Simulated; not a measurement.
Rock-salt VC was calculated with LDA (PAW).

Total energies, extrapolated to zero smearing (they compare only within this program, potentials and cutoff; free atoms with spin allowed, lowest state found):

```json
[
 {"system": "rock-salt VC, relaxed", "energy (eV/atom)": "-1552.2650"},
 {"system": "free V atom", "energy (eV/atom)": "-2853.7722"},
 {"system": "free C atom", "energy (eV/atom)": "-234.0436"}
]
```

Work out the cohesive energy per atom.

E_coh = [1 × (-2853.7722) + 1 × (-234.0436)]/2 − (-1552.2650) = 8.36 eV/atom. The reference value is 6.94 eV/atom (measured, temperature not stated, as the source gives it; zero-point correction not stated; as tabulated in Vojvodic and Ruberto (2010), arXiv:1005.0508), a difference of +1.42 eV/atom.

The PAW data were made under PBE.
